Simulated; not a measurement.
# BH3 (singlet): one geometry, many settings at distance B1–H2 = 1.634 Å

What do other methods and options give for BH3 (singlet) at this geometry, and how long do they take?

Method: the settings change from run to run; program: unnamed code, Gaussian basis.

18 further runs of the same task are left out: 4 for a known fault of the program, 10 that didn't finish, 4 set aside as unsound or not needed.

## Step 1: The geometry

The geometry derives from a PBE0/def2-TZVP stationary point (not a proven minimum). One bond is set to the value named and the two fragments are kept rigid.

4 atoms, charge 0, spin multiplicity 1.

Atoms are counted from 1 here; the program's logs count them from 0.

Bond lengths: B1–H3 1.193 Å, B1–H4 1.193 Å. Angles: H3–B1–H4 120.0°.

## Step 2: CISD/cc-pVDZ

in.yaml reads:

```yaml
crystal:
  periodic: [false, false, false]
  atoms:
    - {symbol: B, position_ang: [-0.032093, -0.000391, 0.000007]}
    - {symbol: H, position_ang: [1.601785, 0.019538, -0.000346]}
    - {symbol: H, position_ang: [-0.641388, 1.025821, -0.002830]}
    - {symbol: H, position_ang: [-0.616174, -1.041160, 0.003102]}
basis:
  gaussian: {orbitals: cc-pVDZ}
correlation: {active_space: {ras: {orbitals: [4, 0, 25], electrons: 8, max_holes: 2, max_particles: 2}, fixed_orbitals: true}}
accuracy: high
```

Started as:

```console
$ dft run in.yaml --threads 1 --pin off --events-out ev --progress --plain --max-ram 2393MiB
```

The log of the run:

```text
Functional definition: HF
  name "HF"
  cite "Fock, Z. Phys. 61, 126 (1930) doi:10.1007/BF01340294"
  parent pbe
  exchange = exact_x
  correlation = 0
603 factors; integrals over basis functions are off by at most 3.3e-9 eV
mean field evaluation 1: about -716.3571 eV, gradient 9.6e0 eV
mean field evaluation 2: about -716.3567 eV, gradient 9.6e0 eV
mean field evaluation 4: about -716.8332 eV, gradient 3.6e-1 eV
mean field evaluation 8: about -716.8339 eV, gradient 3.3e-8 eV
mean field -716.83388359 eV, -26.3431593345 hartree, gradient 8.9e-9 eV, S^2 0.000000; 0 other end points of the search recorded, 0 dependent functions left out
reference -716.83388359 eV, -26.3431593345 hartree; 4, 4 occupied and 25, 25 virtual orbitals, 603 factors
state -720.04108183 eV, -26.4610216960 hartree
Total energy: -720.04108183 eV, -26.4610216960 hartree
```

Run time: 0.36 s. Hardware: 1 thread of Intel Xeon 6975P-C, shared host.

From the report: 4,159 determinants.

## Step 3: CCSDT(Q)/B on UHF/6-31G

in.yaml, as its differences from that of step 2:

```diff
@@ -8,4 +8,5 @@
 basis:
-  gaussian: {orbitals: cc-pVDZ}
-correlation: {active_space: {ras: {orbitals: [4, 0, 25], electrons: 8, max_holes: 2, max_particles: 2}, fixed_orbitals: true}}
-accuracy: high
+  gaussian: {orbitals: 6-31G}
+magnetization: {spin_polarized: true, initial_magnetization: 0}
+correlation: {method: ccsdt_q_b, electrons: outside_noble_gas}
+output: {forces: true}
```

The command is unchanged.

The log of the run, cut to the lines that bear on the results:

```text
Functional definition: HF
  name "HF"
  cite "Fock, Z. Phys. 61, 126 (1930) doi:10.1007/BF01340294"
  parent pbe
[...]
342 factors; integrals over basis functions are off by at most 7.2e-8 eV
[...]
mean field -716.40219682 eV, -26.3272951384 hartree, gradient 2.3e-6 eV, S^2 0.000000; 1 other end points of the search recorded, 0 dependent functions left out
1 core orbitals not correlated: weight in the atoms' cores, before any rotation towards them, 1.000 or more for the frozen orbitals, at most 0.000 for the correlated occupied ones
reference -716.40219682 eV, -26.3272951384 hartree; 3, 3 occupied and 11, 11 virtual orbitals, 342 factors
second order -1.60966122 eV of doubles, -0.00000000 eV of singles
cycle   1  -1.99027442 eV  change   -3.8e-1 eV  update   5.3e-2
[...]
cycle  11  -2.22801948 eV  change    5.5e-7 eV  update   2.5e-7
perturbative correction -0.00037055 eV, -0.0000136175 hartree
[...]
Total energy: -718.63058685 eV, -26.4091869616 hartree
Atom 0 at    -0.032093    -0.000391     0.000007 Å, force     3.335729     0.040688    -0.000721 eV/Å
Atom 1 at     1.601785     0.019538    -0.000346 Å, force    -3.592090    -0.043815     0.000776 eV/Å
Atom 2 at    -0.641388     1.025821    -0.002830 Å, force     0.124356     0.315072    -0.000927 eV/Å
Atom 3 at    -0.616174    -1.041160     0.003102 Å, force     0.132004    -0.311945     0.000872 eV/Å
Dipole moment:    -0.124742    -0.001522     0.000027 e Å
```

Run time: 3.1 s. Hardware: 1 thread of Intel Xeon 6975P-C, shared host.

From the report: ⟨S²⟩ of the determinant 0.000 (pure singlet: 0.00); correlation -2.2284 eV; T1 0.008; largest double amplitude 0.13.

## Step 4: CISD/6-31G*

in.yaml, as its differences from that of step 3:

```diff
@@ -8,5 +8,5 @@
 basis:
-  gaussian: {orbitals: 6-31G}
-magnetization: {spin_polarized: true, initial_magnetization: 0}
-correlation: {method: ccsdt_q_b, electrons: outside_noble_gas}
-output: {forces: true}
+  gaussian: {orbitals: "6-31G*"}
+correlation: {active_space: {ras: {orbitals: [3, 0, 17], electrons: 6, max_holes: 2, max_particles: 2}, fixed_orbitals: true}}
+accuracy: high
+scf: {lower_state_search: off}
```

Same command.

The log of the run:

```text
Functional definition: HF
  name "HF"
  cite "Fock, Z. Phys. 61, 126 (1930) doi:10.1007/BF01340294"
  parent pbe
  exchange = exact_x
  correlation = 0
these checks for a lower state are left out or cut short: stability, starts, cluster_reference, orbital_swaps, neighbouring_geometries, increment
416 factors; integrals over basis functions are off by at most 2.5e-9 eV
mean field evaluation 1: about -716.2495 eV, gradient 9.9e0 eV
mean field evaluation 2: about -716.2490 eV, gradient 9.9e0 eV
mean field evaluation 4: about -716.7348 eV, gradient 4.9e-1 eV
mean field evaluation 8: about -716.7362 eV, gradient 5.3e-5 eV
mean field -716.73616285 eV, -26.3395681636 hartree, gradient 2.5e-8 eV, S^2 0.000000; 0 other end points of the search recorded, 0 dependent functions left out
reference -716.73616285 eV, -26.3395681636 hartree; 4, 4 occupied and 17, 17 virtual orbitals, 416 factors
state -719.34609875 eV, -26.4354815387 hartree
Total energy: -719.34609875 eV, -26.4354815387 hartree
Checks for a lower state left out: stability, starts, cluster_reference, orbital_swaps, neighbouring_geometries, increment
```

It took 0.18 s on 1 thread of Intel Xeon 6975P-C, shared host.

From the report: 1,138 determinants.

## Step 5: CCSDT(Q)/def2-SVP

in.yaml reads:

```yaml
crystal:
  periodic: [false, false, false]
  atoms:
    - {symbol: B, position_ang: [-0.032093, -0.000391, 0.000007]}
    - {symbol: H, position_ang: [1.601785, 0.019538, -0.000346]}
    - {symbol: H, position_ang: [-0.641388, 1.025821, -0.002830]}
    - {symbol: H, position_ang: [-0.616174, -1.041160, 0.003102]}
basis:
  gaussian: {orbitals: def2-SVP}
magnetization: {spin_polarized: true, initial_magnetization: 0}
hamiltonian: {xc: {name: PBE0}}
correlation: {method: ccsdt_q, electrons: outside_noble_gas}
scf: {lower_state_search: light}
```

The command is unchanged.

The log of the run, cut to the lines that bear on the results:

```text
Functional definition: PBE0
  name "PBE0"
  cite "Adamo & Barone, J. Chem. Phys. 110, 6158 (1999) doi:10.1063/1.478522"
  cite "Perdew, Burke & Ernzerhof, Phys. Rev. Lett. 77, 3865 (1996) doi:10.1103/PhysRevLett.77.3865"
  parent pbe
[...]
514 factors; integrals over basis functions are off by at most 1.9e-7 eV
[...]
mean field -720.87639262 eV, -26.4917188012 hartree, gradient 4.1e-6 eV, S^2 0.000000; 0 other end points of the search recorded, 0 dependent functions left out
1 core orbitals not correlated: weight in the atoms' cores, before any rotation towards them, 1.000 or more for the frozen orbitals, at most 0.000 for the correlated occupied ones
reference -716.17392309 eV, -26.3189062335 hartree; 3, 3 occupied and 25, 25 virtual orbitals, 514 factors
second order -2.61420088 eV of doubles, -0.07231471 eV of singles
cycle   1  -3.14576383 eV  change   -4.6e-1 eV  update   5.2e-2
[...]
cycle  11  -3.39683839 eV  change   -5.2e-7 eV  update   6.0e-7
perturbative correction -0.00130928 eV, -0.0000481150 hartree
Total energy: -719.57207075 eV, -26.4437858568 hartree
```

Wall time 2 s (1 thread of Intel Xeon 6975P-C, shared host).

From the report: ⟨S²⟩ of the determinant 0.000 (pure singlet: 0.00); correlation -3.3981 eV; T1 0.010; largest double amplitude 0.11. The orbitals are Kohn-Sham ones, so correlation energy and T1 don't compare with those on Hartree-Fock orbitals.

## Step 6: NEVPT4(SD)(4,8)/6-31G*

in.yaml reads:

```yaml
crystal:
  periodic: [false, false, false]
  atoms:
    - {symbol: B, position_ang: [-0.032093, -0.000391, 0.000007]}
    - {symbol: H, position_ang: [1.601785, 0.019538, -0.000346]}
    - {symbol: H, position_ang: [-0.641388, 1.025821, -0.002830]}
    - {symbol: H, position_ang: [-0.616174, -1.041160, 0.003102]}
basis:
  gaussian: {orbitals: "6-31G*"}
correlation: {method: fic_nevpt4_sd, electrons: all, active_space: {window: {electrons: 4, orbitals: 8}, states: [{multiplicity: 1, weights: [1, 1, 1]}, {multiplicity: 3, weights: [1]}], root: 1}}
```

The command is unchanged.

The log of the run, cut to the lines that bear on the results:

```text
Functional definition: HF
  name "HF"
  cite "Fock, Z. Phys. 61, 126 (1930) doi:10.1007/BF01340294"
  parent pbe
[...]
393 factors; integrals over basis functions are off by at most 1.2e-7 eV
[...]
mean field -716.73616286 eV, -26.3395681638 hartree, gradient 1.2e-6 eV, S^2 0.000000; 0 other end points of the search recorded, 0 dependent functions left out
reference -716.73616286 eV, -26.3395681638 hartree; 4, 4 occupied and 17, 17 virtual orbitals, 393 factors
state -717.91139081 eV, -26.3827569944 hartree
state -713.02490208 eV, -26.2031818459 hartree
state -710.58326912 eV, -26.1134534896 hartree
state -717.91139081 eV, -26.3827569944 hartree; corrected -719.56284983 eV, -26.4434469941 hartree
state -713.02490208 eV, -26.2031818459 hartree; corrected -714.89741315 eV, -26.2719953586 hartree
[...]
state -717.94058317 eV, -26.3838297937 hartree
state -713.04768796 eV, -26.2040192113 hartree
state -710.49247294 eV, -26.1101167914 hartree
state -717.94058317 eV, -26.3838297937 hartree; corrected -719.54933576 eV, -26.4429503611 hartree
state -713.04768796 eV, -26.2040192113 hartree; corrected -714.87656856 eV, -26.2712293337 hartree
state -710.49247294 eV, -26.1101167914 hartree; corrected -713.25652615 eV, -26.2116938733 hartree
state -713.41684121 eV, -26.2175853432 hartree
state -713.41684121 eV, -26.2175853432 hartree; corrected -715.19779663 eV, -26.2830342477 hartree
state -717.91139081 eV, -26.3827569944 hartree; corrected -719.56284983 eV, -26.4434469941 hartree
state -713.02490208 eV, -26.2031818459 hartree; corrected -714.89741315 eV, -26.2719953586 hartree
state -710.58326912 eV, -26.1134534896 hartree; corrected -713.34463733 eV, -26.2149318995 hartree
state -713.37889619 eV, -26.2161908896 hartree; corrected -715.22565889 eV, -26.2840581669 hartree
Total energy: -714.89741315 eV, -26.2719953586 hartree
```

Run time: 6.5 s. Hardware: 1 thread of Intel Xeon 6975P-C, shared host.

From the report: 400 determinants; active occupations (of the averaged states) 1.72, 1.45, 0.75, 0.05, 0.01, 0.01, 0.00, 0.00.

## Step 7: The runs in one table

| level | correlated | functions | energy (eV) | time |
| --- | --- | --- | --- | --- |
| CISD/cc-pVDZ | all | 29 | -720.0411 | 0.36 s |
| CCSDT(Q)/B on UHF/6-31G | outside noble gas | 15 | -718.6306 | 3.1 s |
| CISD/6-31G* | valence | 21 | -719.3461 | 0.18 s |
| CCSDT(Q)/def2-SVP (on PBE0 orbitals) | outside noble gas | 29 | -719.5721 | 2 s |
| NEVPT4(SD)(4,8)/6-31G* (excited root 1 of an average) | all | 21 | -714.8974 | 6.5 s |

## Step 8: Summary of results

| quantity | value |
| --- | --- |
| runs | 5 |
| quickest | CISD/6-31G*, 0.18 s |
| slowest | NEVPT4(SD)(4,8)/6-31G* (excited root 1 of an average), 6.5 s |

Total energies in different bases, with other cores or another treatment of relativity can't be set against each other. NEVPT4(SD)(4,8)/6-31G* (excited root 1 of an average) took 36 times as long as CISD/6-31G*; the jobs differ in more than the method.
